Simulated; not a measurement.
## Chalcopyrite AgGaS₂

These are PBE0+SOC (plane waves, PAW) values and carry that method's errors.

Numerical settings: plane-wave cutoff 460 eV, 6×6×6 k mesh, Fermi–Dirac smearing 0.01 eV, PAW data made under PBE.

Cell: measured lattice: a = b = 5.7574 Å, c = 10.3040 Å, α = β = γ = 90.00°.

```json
{
  "band_gap": "2.79 eV (direct)"
}
```

Measured, for comparison: band gap 2.73 eV (temperature not stated, no zero-point or thermal correction, direct or pseudo-direct at Γ; as tabulated in Ghosh et al. (2024), arXiv:2401.16805).

Note: cell and atoms aren't relaxed at this level (largest force component 0.41 eV/Å, pressure 0.6 GPa).

The computed numbers hold no vibrational or temperature effects.

The program is a first-principles code.
